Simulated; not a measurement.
Consider the following.

TaS$_{3}$:
Space group P2₁/m (No. 11); a = 9.629 Å, b = 3.352 Å, c = 14.829 Å, α = 90.00°, β = 107.94°, γ = 90.00°

```json
[
 {"atom": "Ta", "site": "2e", "symmetry": "m", "x": "0.4775", "y": "0.7500", "z": "0.1181"},
 {"atom": "Ta", "site": "2e", "symmetry": "m", "x": "0.8936", "y": "0.2500", "z": "0.2025"},
 {"atom": "Ta", "site": "2e", "symmetry": "m", "x": "0.1591", "y": "0.7500", "z": "0.4590"},
 {"atom": "S", "site": "2e", "symmetry": "m", "x": "0.6261", "y": "0.2500", "z": "0.0642"},
 {"atom": "S", "site": "2e", "symmetry": "m", "x": "0.2744", "y": "0.2500", "z": "0.1000"},
 {"atom": "S", "site": "2e", "symmetry": "m", "x": "0.4359", "y": "0.2500", "z": "0.2331"},
 {"atom": "S", "site": "2e", "symmetry": "m", "x": "0.0860", "y": "0.2500", "z": "0.9145"},
 {"atom": "S", "site": "2e", "symmetry": "m", "x": "0.0922", "y": "0.7500", "z": "0.2771"},
 {"atom": "S", "site": "2e", "symmetry": "m", "x": "0.2704", "y": "0.2500", "z": "0.7540"},
 {"atom": "S", "site": "2e", "symmetry": "m", "x": "0.3367", "y": "0.2500", "z": "0.4317"},
 {"atom": "S", "site": "2e", "symmetry": "m", "x": "0.0393", "y": "0.7500", "z": "0.5934"},
 {"atom": "S", "site": "2e", "symmetry": "m", "x": "0.3238", "y": "0.2500", "z": "0.5685"}
]
```

This is the r²SCAN+D4-relaxed structure.

**Question.** All from r²SCAN+D4 in a plane-wave PAW code, unless another level is named. Estimate the electronic character.

**Answer.** metallic (no gap).

**Question.** Predict the formation energy from the elements (no fitted shifts).

**Answer.** -0.97 eV/atom.

**Question.** And the density of states at the Fermi level?

**Answer.** 0.10 states/eV per atom (mean over ±0.08 eV).

**Question.** Predict the gap with spin–orbit coupling.

**Answer.** none (metallic).

Space group P2_1/m. The first step of the workflow began from a Materials Project structure, measured or hypothetical; the Crystallography Open Database files this formula in space group No. 11, but the cells were not matched. Its standing as an ambient phase is unchecked. The cell was relaxed with r²SCAN+D4 under the symmetry of its start; whether a distortion lowers the energy is not shown. No spin polarisation was allowed. The measured gap is 0.18 eV (Peierls (charge-density-wave) gap 2Δ*, photoconduction spectrum; not a band gap of the undistorted cell; 0 K or low temperature; as given in V.E. Minakova, V.F. Nasretdinova, S.V. Zaitsev-Zotov, Physica B Condensed Matter (2014), arXiv:1411.0167), which this level misses. The references are the lowest solids computed at this level, not always the standard phases. Scalar-relativistic: spin–orbit coupling is off unless named, which matters more the heavier the elements.

Potentials: the later of the program's two PAW sets.
